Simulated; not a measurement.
Results of r²SCAN-D4 (plane waves, PAW) for rock-salt EuSe.

Run with plane-wave cutoff 560 eV, 16×16×16 k mesh, Fermi–Dirac smearing 0.05 eV, spin-polarised with parallel moments, scalar-relativistic PAW data made under PBE.

Computed points:

| V (Å³/atom) | E − E_lowest (meV/atom) | P (GPa) |
|---|---|---|
| 26.642 | 16.76 | 3.33 |
| 27.209 | 7.18 | 2.10 |
| 27.776 | 1.73 | 1.00 |
| 28.343 | 0.00 | 0.00 |
| 28.910 | 1.62 | -0.90 |
| 29.477 | 6.25 | -1.71 |
| 30.044 | 13.60 | -2.43 |

Problem. Estimate the bulk modulus from the pressures at 27.776 and 28.910 Å³/atom, and compare it with a fit to all energies.

Solution. B = −V dP/dV. Between V = 27.776 and 28.910 Å³/atom, dP/dV = (-0.90 − (1.00))/(28.910 − 27.776) = -1.68 GPa per Å³/atom; at the midpoint 28.343 Å³/atom this gives B ≈ 47.5 GPa. The third-order Birch–Murnaghan fit gives V0 = 28.343 Å³/atom, B0 = 47.3 GPa, B′ = 4.2, which lies within 1 % of that estimate.

Measured, for comparison: bulk modulus 52 GPa (room temperature, no zero-point or thermal correction; as tabulated in arXiv:1003.2039). Computed (rounded) less measured: bulk modulus -9 %.

Note: the magnetic order was assumed, not searched for or taken from measurement; the 4f shell is treated without U or exact exchange, so its levels and filling can be wrong.

Spin–orbit coupling is not included; it can open a gap where bands touch, and shift volumes and moduli.

Computed values are for the static lattice.

Cost on a shared machine: roughly 18 core-minutes.

The program is a code for electronic structure.
